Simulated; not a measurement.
With PBE+D3(BJ) in a plane-wave PAW code, Fe in the bcc (W type) structure (Im-3m) relaxes to a = 2.804 Å.

Electronic character: metallic (no gap). The magnetic state found is ferromagnetic.

Measured, for comparison: a (Å) 2.853 [static lattice; 0 K; as given in Daniel Mejia-Rodriguez, S. B. Trickey, Physical review. B. (2018), arXiv:1807.09216] against 2.804. The calculation is for a static lattice.

The cell was relaxed with PBE+D3(BJ) under the symmetry of its start. Spin order of the final state: ferromagnetic, chosen from 3 collinear starts compared on coarse meshes (ties went to the first, and starts can fall back to one state), not a proven ground state. Textbook magnetic order: ferromagnetic. The pairwise dispersion correction was not fitted to metals.

Potentials: the earlier of the program's two PAW sets.
